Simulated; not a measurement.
Relaxed-ion elastic tensor of Ge (diamond, Fd-3m) in GPa (Voigt order), PBE (plane waves, PAW); density 5.05 g/cm³, 23.90 Å³ per atom.

```csv
,1,2,3,4,5,6
1,103,36.7,36.7,0.0,0.0,0.0
2,36.7,103,36.7,0.0,0.0,0.0
3,36.7,36.7,103,0.0,0.0,0.0
4,0.0,0.0,0.0,53.6,0.0,0.0
5,0.0,0.0,0.0,0.0,53.6,0.0
6,0.0,0.0,0.0,0.0,0.0,53.6
```

**Question.** Is the crystal mechanically stable?

**Answer.** Yes: the smallest eigenvalue of C is 53.6 GPa.

**Question.** Work out the Voigt, Reuss and Hill averages.

**Answer.** K_V = 58.9, K_R = 58.9, K_H = 58.9; G_V = 45.5, G_R = 43.1, G_H = 44.3 GPa.

**Question.** Give Young's modulus, Poisson's ratio, Pugh's ratio and the universal anisotropy index.

**Answer.** E = 9KG/(3K + G) = 106 GPa; ν = 0.20; K/G = 1.33 (brittle by the Pugh limit of 1.75); A_U = 5G_V/G_R + K_V/K_R − 6 = 0.28.

**Question.** Estimate the sound speeds and the Debye temperature.

**Answer.** v_l = √((K + 4G/3)/ρ) = 4830 m/s, v_t = √(G/ρ) = 2960 m/s, mean 3270 m/s; Θ = (h/k)(3n/4πV)^(1/3) v_m = 338 K.

**Question.** Give the Zener ratio and Young's modulus along [100], [110] and [111].

**Answer.** A = 2C44/(C11 − C12) = 1.61; 1/E = S11 − 2(S11 − S12 − S44/2)Γ with Γ = 0, 1/4, 1/3 gives 84.1, 110, 123 GPa.

The cell was relaxed with PBE under the symmetry of its start. The measured gap is 0.79 eV (static lattice; measured zero-point renormalisation of 52 meV added back; as given in Anna Miglio, Véronique Brousseau-Couture, Emile Godbout et al., npj Computational Materials (2020), arXiv:2011.12765), which this level misses. As this level gives no gap, shear constants depend on the k-mesh and smearing (Fermi–Dirac, 0.1 eV here).

Potentials: the later of the program's two PAW sets.
